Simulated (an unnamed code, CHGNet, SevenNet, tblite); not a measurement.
# Rock-salt PbTe, elastic constant C44

Reference value: 13.2 GPa (measured, temperature not stated, not corrected to a static lattice; as tabulated in Oses et al. (2018), arXiv:1811.08464).

### Question
What do GFN1-xTB, CHGNet 0.3.0, CHGNet-r²SCAN, SevenNet-l3i5, LDA, PBE, PBE+SOC, PBEsol, PBEsol+SOC, r²SCAN, B3LYP (VWN-RPA form), HSE06 give, and how far is each from the reference?

### Answer

| level (code) | value (GPa) | cell (Å³/atom) | difference (%) |
|---|---|---|---|
| GFN1-xTB (tblite) | 5.14 | 30.47 | -61 |
| CHGNet 0.3.0 | 4.41 | 35.52 | -67 |
| CHGNet-r²SCAN | 2.63 | 34.99 | -80 |
| SevenNet-l3i5 | 12.3 | 35.41 | -6.8 |
| LDA (unnamed code) | 15.8 | 32.46 | +19.7 |
| PBE (unnamed code) | 14.2 | 35.44 | +7.6 |
| PBE+SOC (unnamed code) | 13.2 | 35.33 | 0.0 |
| PBEsol (unnamed code) | 14.9 | 33.43 | +12.9 |
| PBEsol+SOC (unnamed code) | 14.2 | 33.24 | +7.6 |
| r²SCAN (unnamed code) | 15.4 | 34.88 | +16.7 |
| B3LYP (VWN-RPA form) (unnamed code) | 15.6 | 36.98 | +18.2 |
| HSE06 (unnamed code) | 15.7 | 34.61 | +18.9 |

The reference's temperature isn't stated, so close values are not ranked against it. Off by more than 25 %, or 35 % on the side where a correction would as a rule narrow the miss (bounds picked here): CHGNet-r²SCAN (-80 %), CHGNet 0.3.0 (-67 %), GFN1-xTB (-61 %).

The measured value isn't corrected to a static lattice, so vibrations enter the comparison. A static lattice is as a rule stiffer than a warm one, by over a tenth in soft solids.  Density-functional levels without +SOC have no spin–orbit coupling. GFN1-xTB: the method was fitted mainly to molecules. GFN1-xTB: the run uses a supercell at the zone centre in place of a k mesh. PBE+SOC: the run uses Fermi–Dirac smearing of 0.05 eV, where the other unnamed-code levels have fixed occupations. Each level is taken at its own relaxed cell. Cutoffs and k meshes differ between the levels. The unnamed code's density-functional and Hartree–Fock values are scalar-relativistic unless marked +SOC, with PAW data made under PBE.

Machine-learned potentials (CHGNet 0.3.0, CHGNet-r²SCAN, SevenNet-l3i5) are trained on DFT data: a solid inside that data is no test of them.

Differences are worked out from the printed values.
